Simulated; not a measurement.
# BNH (quartet): one geometry, many settings at distance B1–H3 = 1.460 Å

What do other methods and options give for BNH (quartet) at this geometry, and how long do they take?

The runs use an electronic-structure code, Gaussian basis; the settings change from run to run.

19 further runs of the same task are left out: 2 for a known fault of the program, 1 for a mislabelled method, 14 that didn't finish, 2 set aside as unsound or not needed.

## (1) The geometry

The geometry derives from a PBE0/def2-TZVP stationary point (not a proven minimum). One bond is set to the value named and the two fragments are kept rigid.

3 atoms, charge 0, spin multiplicity 4.

Atoms are counted from 1 here; the program's logs count them from 0.

Bond lengths: B1–N2 1.503 Å.

As a file:

```xyz
3
charge 0, multiplicity 4
B     0.0000   -0.1931    0.7669
N     0.0000    0.0796   -0.7111
H     0.0000    0.9657    1.6551
```

## (2) CASCI(3,6)/cc-pVDZ

in.yaml

```yaml
crystal:
  periodic: [false, false, false]
  atoms:
    - {symbol: B, position_ang: [0.000000, -0.193102, 0.766934]}
    - {symbol: N, position_ang: [0.000000, 0.079551, -0.711055]}
    - {symbol: H, position_ang: [0.000000, 0.965707, 1.655058]}
basis:
  gaussian: {orbitals: cc-pVDZ}
magnetization: {spin_polarized: false, initial_magnetization: 3}
hamiltonian: {pseudopotentials: {relativity: none}}
correlation: {active_space: {window: {electrons: 3, orbitals: 6}, fixed_orbitals: true}}
scf: {lower_state_search: off}
```

Launch:

```
dft run in.yaml --threads 1 --pin off --events-out ev --progress --plain --max-ram 2393MiB
```

The log of the run:

```text
Functional definition: HF
  name "HF"
  cite "Fock, Z. Phys. 61, 126 (1930) doi:10.1007/BF01340294"
  parent pbe
  exchange = exact_x
  correlation = 0
these checks for a lower state are left out or cut short: stability, starts, cluster_reference, orbital_swaps, neighbouring_geometries, increment
312 factors; integrals over basis functions are off by at most 1.3e-3 eV
mean field evaluation 1: about -2163.1127 eV, gradient 1.0e1 eV
mean field evaluation 2: about -2163.1142 eV, gradient 1.0e1 eV
mean field evaluation 4: about -2164.6678 eV, gradient 1.6e0 eV
mean field evaluation 8: about -2164.7522 eV, gradient 1.4e-1 eV
mean field -2164.75283606 eV, -79.5531994030 hartree, gradient 2.3e-6 eV, S^2 3.750000; 0 other end points of the search recorded, 0 dependent functions left out
reference -2164.75283606 eV, -79.5531994030 hartree; 8, 5 occupied and 25, 28 virtual orbitals, 312 factors
state -2164.76545379 eV, -79.5536630962 hartree
Total energy: -2164.76545379 eV, -79.5536630962 hartree
Checks for a lower state left out: stability, starts, cluster_reference, orbital_swaps, neighbouring_geometries, increment
```

Run time: 0.12 s. Hardware: 1 thread of Arm Neoverse V1, shared host.

From the report: 12 determinants; active occupations 1.00, 1.00, 1.00, 0.00, 0.00, 0.00.

## (3) MP2 on UHF/cc-pVDZ

in.yaml

```yaml
crystal:
  periodic: [false, false, false]
  atoms:
    - {symbol: B, position_ang: [0.000000, -0.193102, 0.766934]}
    - {symbol: N, position_ang: [0.000000, 0.079551, -0.711055]}
    - {symbol: H, position_ang: [0.000000, 0.965707, 1.655058]}
basis:
  gaussian: {orbitals: cc-pVDZ}
magnetization: {spin_polarized: true, initial_magnetization: 3}
correlation: {method: mp2, electrons: valence}
output: {forces: true}
```

Same command.

The log of the run, shortened:

```text
Functional definition: HF
  name "HF"
  cite "Fock, Z. Phys. 61, 126 (1930) doi:10.1007/BF01340294"
  parent pbe
[...]
312 factors; integrals over basis functions are off by at most 1.3e-3 eV
[...]
mean field -2164.92900566 eV, -79.5596735164 hartree, gradient 1.7e-6 eV, S^2 3.764501; 2 other end points of the search recorded, 0 dependent functions left out
2 core orbitals not correlated: weight in the atoms' cores, before any rotation towards them, 1.000 or more for the frozen orbitals, at most 0.000 for the correlated occupied ones
reference -2164.92900566 eV, -79.5596735164 hartree; 6, 3 occupied and 25, 28 virtual orbitals, 312 factors
second order -4.12129108 eV of doubles, -0.00000000 eV of singles
[...]
Total energy: -2169.05029674 eV, -79.7111281700 hartree
Atom 0 at     0.000000    -0.193102     0.766934 Å, force     0.000000     2.391989     2.122101 eV/Å
Atom 1 at     0.000000     0.079551    -0.711055 Å, force    -0.000000     0.080801    -0.161979 eV/Å
Atom 2 at     0.000000     0.965707     1.655058 Å, force    -0.000000    -2.472791    -1.960122 eV/Å
Dipole moment:     0.000000    -0.071029     0.092708 e Å
```

Wall time 0.27 s (1 thread of Arm Neoverse V1, shared host).

From the report: ⟨S²⟩ of the determinant 3.765 (pure quartet: 3.75).

## (4) MP2 on UHF/cc-pVDZ

Changes to in.yaml since step 3:

```diff
@@ -9,3 +9,3 @@
 magnetization: {spin_polarized: true, initial_magnetization: 3}
-correlation: {method: mp2, electrons: valence}
-output: {forces: true}
+correlation: {method: mp2, electrons: outside_noble_gas}
+accuracy: high
```

Launched as before.

The log of the run:

```text
Functional definition: HF
  name "HF"
  cite "Fock, Z. Phys. 61, 126 (1930) doi:10.1007/BF01340294"
  parent pbe
  exchange = exact_x
  correlation = 0
675 factors; integrals over basis functions are off by at most 2.8e-9 eV
mean field evaluation 1: about -2163.3889 eV, gradient 9.6e0 eV
mean field evaluation 2: about -2163.3905 eV, gradient 9.6e0 eV
mean field evaluation 4: about -2164.7810 eV, gradient 1.7e0 eV
mean field evaluation 8: about -2164.9247 eV, gradient 2.5e-1 eV
mean field evaluation 16: about -2163.8818 eV, gradient 5.6e0 eV
mean field -2164.92902586 eV, -79.5596742588 hartree, gradient 6.1e-8 eV, S^2 3.764500; 2 other end points of the search recorded, 0 dependent functions left out
2 core orbitals not correlated: weight in the atoms' cores, before any rotation towards them, 1.000 or more for the frozen orbitals, at most 0.000 for the correlated occupied ones
reference -2164.92902586 eV, -79.5596742588 hartree; 6, 3 occupied and 25, 28 virtual orbitals, 675 factors
second order -4.12130281 eV of doubles, -0.00000000 eV of singles
Total energy: -2169.05032867 eV, -79.7111293433 hartree
```

Wall time 0.27 s (1 thread of Arm Neoverse V1, shared host).

From the report: ⟨S²⟩ of the determinant 3.765 (pure quartet: 3.75).

## (5) MP2 on ROHF/def2-mTZVP

Changes to in.yaml since step 4:

```diff
@@ -7,4 +7,4 @@
 basis:
-  gaussian: {orbitals: cc-pVDZ}
-magnetization: {spin_polarized: true, initial_magnetization: 3}
+  gaussian: {orbitals: def2-mTZVP}
+magnetization: {spin_polarized: false, initial_magnetization: 3}
 correlation: {method: mp2, electrons: outside_noble_gas}
```

Launched as before.

The log of the run:

```text
Functional definition: HF
  name "HF"
  cite "Fock, Z. Phys. 61, 126 (1930) doi:10.1007/BF01340294"
  parent pbe
  exchange = exact_x
  correlation = 0
759 factors; integrals over basis functions are off by at most 3.8e-9 eV
mean field evaluation 1: about -2163.2789 eV, gradient 1.1e1 eV
mean field evaluation 2: about -2163.2810 eV, gradient 1.1e1 eV
mean field evaluation 4: about -2165.0353 eV, gradient 2.4e0 eV
mean field evaluation 8: about -2165.1418 eV, gradient 3.8e-1 eV
mean field evaluation 16: about -2165.1508 eV, gradient 8.6e-9 eV
mean field evaluation 32: about -2164.8257 eV, gradient 8.3e0 eV
mean field -2165.15077269 eV, -79.5678233043 hartree, gradient 8.2e-9 eV, S^2 3.750000; 3 other end points of the search recorded, 0 dependent functions left out
2 core orbitals not correlated: weight in the atoms' cores, before any rotation towards them, 1.000 or more for the frozen orbitals, at most 0.000 for the correlated occupied ones
reference -2165.15077269 eV, -79.5678233043 hartree; 6, 3 occupied and 33, 36 virtual orbitals, 759 factors
second order -4.28238310 eV of doubles, -0.11161565 eV of singles
Total energy: -2169.54477144 eV, -79.7292997801 hartree
```

Wall time 0.54 s (1 thread of Arm Neoverse V1, shared host).

## (6) CASSCF(7,7)/cc-pVDZ

Changes to in.yaml since step 5:

```diff
@@ -7,5 +7,4 @@
 basis:
-  gaussian: {orbitals: def2-mTZVP}
+  gaussian: {orbitals: cc-pVDZ}
 magnetization: {spin_polarized: false, initial_magnetization: 3}
-correlation: {method: mp2, electrons: outside_noble_gas}
-accuracy: high
+correlation: {active_space: {window: {electrons: 7, orbitals: 7}}}
```

The command is unchanged.

The log of the run:

```text
Functional definition: HF
  name "HF"
  cite "Fock, Z. Phys. 61, 126 (1930) doi:10.1007/BF01340294"
  parent pbe
  exchange = exact_x
  correlation = 0
312 factors; integrals over basis functions are off by at most 1.3e-3 eV
mean field evaluation 1: about -2163.1127 eV, gradient 1.0e1 eV
mean field evaluation 2: about -2163.1142 eV, gradient 1.0e1 eV
mean field evaluation 4: about -2164.6678 eV, gradient 1.6e0 eV
mean field evaluation 8: about -2164.7522 eV, gradient 1.4e-1 eV
mean field evaluation 16: about -2162.9035 eV, gradient 1.5e0 eV
mean field evaluation 32: about -2162.9273 eV, gradient 7.6e-4 eV
mean field -2164.75283606 eV, -79.5531994030 hartree, gradient 2.3e-6 eV, S^2 3.750000; 3 other end points of the search recorded, 0 dependent functions left out
reference -2164.75283606 eV, -79.5531994030 hartree; 8, 5 occupied and 25, 28 virtual orbitals, 312 factors
state -2165.85632001 eV, -79.5937516903 hartree
Total energy: -2165.85632001 eV, -79.5937516903 hartree
```

Wall time 1.5 s (1 thread of Arm Neoverse V1, shared host).

From the report: 441 determinants; active occupations 1.98, 1.96, 1.00, 1.00, 1.00, 0.03, 0.02.

## (7) BCCD(T) on UHF/6-31G

in.yaml

```yaml
crystal:
  periodic: [false, false, false]
  atoms:
    - {symbol: B, position_ang: [0.000000, -0.193102, 0.766934]}
    - {symbol: N, position_ang: [0.000000, 0.079551, -0.711055]}
    - {symbol: H, position_ang: [0.000000, 0.965707, 1.655058]}
basis:
  gaussian: {orbitals: 6-31G}
magnetization: {spin_polarized: true, initial_magnetization: 3}
correlation: {method: bccd_t, electrons: all}
output: {forces: true}
```

Launched as before.

The log of the run, shortened:

```text
Functional definition: HF
  name "HF"
  cite "Fock, Z. Phys. 61, 126 (1930) doi:10.1007/BF01340294"
  parent pbe
[...]
290 factors; integrals over basis functions are off by at most 3.2e-4 eV
[...]
mean field -2163.89502315 eV, -79.5216753599 hartree, gradient 1.6e-6 eV, S^2 3.760663; 5 other end points of the search recorded, 0 dependent functions left out
determinant -2163.89502315 eV, -79.5216753599 hartree, with singles and doubles -2167.01459952 eV, -79.6363176771 hartree
determinant -2162.25496220 eV, -79.4614042318 hartree, with singles and doubles -2165.80186626 eV, -79.5917505519 hartree
determinant -2161.65788697 eV, -79.4394621219 hartree, with singles and doubles -2164.93463479 eV, -79.5598803830 hartree
determinant -2161.58106677 eV, -79.4366390317 hartree, with singles and doubles -2164.92640290 eV, -79.5595778669 hartree
reference -2163.89502315 eV, -79.5216753599 hartree; 8, 5 occupied and 12, 15 virtual orbitals, 290 factors
second order -2.45170911 eV of doubles, -0.00000000 eV of singles
cycle   1  -3.11236406 eV  change    7.2e-3 eV  update   8.2e-3
[...]
cycle  14  -3.10933322 eV  change   -2.3e-7 eV  update   6.0e-7
perturbative correction -0.07884888 eV, -0.0028976430 hartree
[...]
Total energy: -2167.08320525 eV, -79.6388388913 hartree
Atom 0 at     0.000000    -0.193102     0.766934 Å, force    -0.000000     1.720340     2.827813 eV/Å
Atom 1 at     0.000000     0.079551    -0.711055 Å, force    -0.000000     0.321579    -1.115072 eV/Å
Atom 2 at     0.000000     0.965707     1.655058 Å, force     0.000000    -2.041919    -1.712740 eV/Å
Dipole moment:    -0.000000    -0.102905     0.172657 e Å
```

Run time: 1.2 s. Hardware: 1 thread of Arm Neoverse V1, shared host.

From the report: ⟨S²⟩ of the determinant 3.761 (pure quartet: 3.75); correlation -3.1882 eV; largest double amplitude 0.04.

## (8) CCSDT(Q) on ROHF/STO-3G

in.yaml

```yaml
crystal:
  periodic: [false, false, false]
  atoms:
    - {symbol: B, position_ang: [0.000000, -0.193102, 0.766934]}
    - {symbol: N, position_ang: [0.000000, 0.079551, -0.711055]}
    - {symbol: H, position_ang: [0.000000, 0.965707, 1.655058]}
basis:
  gaussian: {orbitals: STO-3G}
magnetization: {spin_polarized: false, initial_magnetization: 3}
correlation: {method: ccsdt_q, electrons: all, diis_vectors: 4}
accuracy: high
```

Same command.

The log of the run, shortened:

```text
Functional definition: HF
  name "HF"
  cite "Fock, Z. Phys. 61, 126 (1930) doi:10.1007/BF01340294"
  parent pbe
[...]
168 factors; integrals over basis functions are off by at most 1.8e-8 eV
[...]
mean field -2136.49538113 eV, -78.5147570880 hartree, gradient 3.2e-8 eV, S^2 3.750000; 4 other end points of the search recorded, 0 dependent functions left out
determinant -2136.49538113 eV, -78.5147570880 hartree, with singles and doubles -2138.28232638 eV, -78.5804261145 hartree
determinant -2134.35214095 eV, -78.4359944642 hartree, with singles and doubles -2136.73029111 eV, -78.5233898704 hartree
determinant -2133.61318920 eV, -78.4088384882 hartree, with singles and doubles -2135.95532604 eV, -78.4949104293 hartree
reference -2136.49538113 eV, -78.5147570880 hartree; 8, 5 occupied and 3, 6 virtual orbitals, 168 factors
second order -1.11042714 eV of doubles, -0.04066149 eV of singles
cycle   1  -1.50479124 eV  change   -3.5e-1 eV  update   6.2e-2
[...]
cycle  40  -1.84573603 eV  change   4.8e-10 eV  update  5.3e-10
perturbative correction 0.00013781 eV, 0.0000050645 hartree
Total energy: -2138.34097935 eV, -78.5825815716 hartree
```

Wall time 2.5 s (1 thread of Arm Neoverse V1, shared host).

From the report: correlation -1.8456 eV; T1 0.020; largest double amplitude 0.06.

## (9) MRCISD+Q(5,4)/cc-pVDZ

Changes to in.yaml since step 8:

```diff
@@ -7,5 +7,4 @@
 basis:
-  gaussian: {orbitals: STO-3G}
+  gaussian: {orbitals: cc-pVDZ}
 magnetization: {spin_polarized: false, initial_magnetization: 3}
-correlation: {method: ccsdt_q, electrons: all, diis_vectors: 4}
-accuracy: high
+correlation: {method: fic_mrcisd_q, electrons: outside_noble_gas, active_space: {window: {electrons: 5, orbitals: 4}}}
```

The command is unchanged.

The log of the run, shortened:

```text
Functional definition: HF
  name "HF"
  cite "Fock, Z. Phys. 61, 126 (1930) doi:10.1007/BF01340294"
  parent pbe
[...]
312 factors; integrals over basis functions are off by at most 1.3e-3 eV
[...]
mean field -2164.75283606 eV, -79.5531994030 hartree, gradient 2.3e-6 eV, S^2 3.750000; 3 other end points of the search recorded, 0 dependent functions left out
reference -2164.75283606 eV, -79.5531994030 hartree; 8, 5 occupied and 25, 28 virtual orbitals, 312 factors
state -2164.75283606 eV, -79.5531994030 hartree
contracted CI cycle   1: correlation 0.00000000 eV, 0.0000000000 hartree, residual 1.94e1 eV
contracted CI cycle   2: correlation -4.75422245 eV, -0.1747144525 hartree, residual 2.55e0 eV
contracted CI cycle   3: correlation -4.88171925 eV, -0.1793998734 hartree, residual 8.75e-1 eV
contracted CI cycle   4: correlation -4.89667679 eV, -0.1799495528 hartree, residual 3.12e-1 eV
contracted CI cycle   5: correlation -4.89878262 eV, -0.1800269407 hartree, residual 1.07e-1 eV
contracted CI cycle   6: correlation -4.89901736 eV, -0.1800355674 hartree, residual 3.53e-2 eV
contracted CI cycle   7: correlation -4.89904334 eV, -0.1800365221 hartree, residual 1.12e-2 eV
contracted CI cycle   8: correlation -4.89904588 eV, -0.1800366152 hartree, residual 3.68e-3 eV
contracted CI cycle   9: correlation -4.89904617 eV, -0.1800366261 hartree, residual 1.52e-3 eV
contracted CI cycle  10: correlation -4.89904622 eV, -0.1800366280 hartree, residual 5.79e-4 eV
state -2164.75283606 eV, -79.5531994030 hartree; corrected -2170.05610407 eV, -79.7480909076 hartree
WARN: 1 active orbitals are nearly empty or full. The corrections depend on them more than the energy does, and are more stable in an active space without them
Total energy: -2170.05610407 eV, -79.7480909076 hartree
```

Run time: 0.69 s. Hardware: 1 thread of Arm Neoverse V1, shared host.

From the report: 3 determinants; active occupations 2.00, 1.00, 1.00, 1.00. The report marks this result as in doubt.

## (10) CCSDT/def2-SVP

in.yaml

```yaml
crystal:
  periodic: [false, false, false]
  atoms:
    - {symbol: B, position_ang: [0.000000, -0.193102, 0.766934]}
    - {symbol: N, position_ang: [0.000000, 0.079551, -0.711055]}
    - {symbol: H, position_ang: [0.000000, 0.965707, 1.655058]}
basis:
  gaussian: {orbitals: def2-SVP}
magnetization: {spin_polarized: false, initial_magnetization: 3}
hamiltonian: {xc: {name: PBE}}
correlation: {method: ccsdt, electrons: valence, diis_vectors: 4}
```

Launched as before.

The log of the run, shortened:

```text
Functional definition: PBE
  name "PBE"
  cite "Perdew, Burke & Ernzerhof, Phys. Rev. Lett. 77, 3865 (1996) doi:10.1103/PhysRevLett.77.3865"
  parent pbe
[...]
598 factors; integrals over basis functions are off by at most 2.1e-7 eV
[...]
mean field -2171.01758306 eV, -79.7834246088 hartree, gradient 9.5e-6 eV, S^2 3.750000; 5 other end points of the search recorded, 0 dependent functions left out
2 core orbitals not correlated: weight in the atoms' cores, before any rotation towards them, 1.000 or more for the frozen orbitals, at most 0.000 for the correlated occupied ones
reference -2162.20593082 eV, -79.4596023620 hartree; 6, 3 occupied and 25, 28 virtual orbitals, 598 factors
second order -4.59673844 eV of doubles, -0.42797918 eV of singles
cycle   1  -5.36499157 eV  change   -3.4e-1 eV  update   6.7e-2
[...]
cycle  24  -5.77316416 eV  change   -2.2e-7 eV  update   7.6e-7
Total energy: -2167.97909498 eV, -79.6717622315 hartree
```

Run time: 4.9 s. Hardware: 1 thread of Arm Neoverse V1, shared host.

From the report: correlation -5.7732 eV; T1 0.029; largest double amplitude 0.04. The orbitals are Kohn-Sham ones, so correlation energy and T1 don't compare with those on Hartree-Fock orbitals.

## (11) The runs in one table

Where basis and cores are those of an earlier UCCSDT(Q)/cc-pVDZ run (-2170.0971 eV), and the state is the same kind, the miss against it is given. † marks a result that the program doubts.

```csv
level,correlated,functions,energy (eV),from UCCSDT(Q) (meV),time
"CASCI(3,6)/cc-pVDZ",,33,-2164.7655,,0.12 s
MP2 on UHF/cc-pVDZ,valence,33,-2169.0503,1046.8,0.27 s
MP2 on UHF/cc-pVDZ,outside noble gas,33,-2169.0503,1046.7,0.27 s
MP2 on ROHF/def2-mTZVP,outside noble gas,41,-2169.5448,,0.54 s
"CASSCF(7,7)/cc-pVDZ",,33,-2165.8563,4240.8,1.5 s
BCCD(T) on UHF/6-31G,all,20,-2167.0832,,1.2 s
CCSDT(Q) on ROHF/STO-3G,all,11,-2138.3410,,2.5 s
"MRCISD+Q(5,4)/cc-pVDZ †",outside noble gas,33,-2170.0561,41.0,0.69 s
CCSDT/def2-SVP (on PBE orbitals),valence,33,-2167.9791,,4.9 s
```

## (12) Results

| quantity | value |
| --- | --- |
| runs | 9 |
| quickest | CASCI(3,6)/cc-pVDZ, 0.12 s |
| slowest | CCSDT/def2-SVP (on PBE orbitals), 4.9 s |

In words: Total energies in different bases, with other cores or another treatment of relativity can't be set against each other. CCSDT/def2-SVP (on PBE orbitals) took 41 times as long as CASCI(3,6)/cc-pVDZ; the jobs differ in more than the method. Among the correlated runs with a miss given, it spans +41 to +1047 meV. Hartree-Fock, CASSCF and CASCI lack dynamic correlation by design.
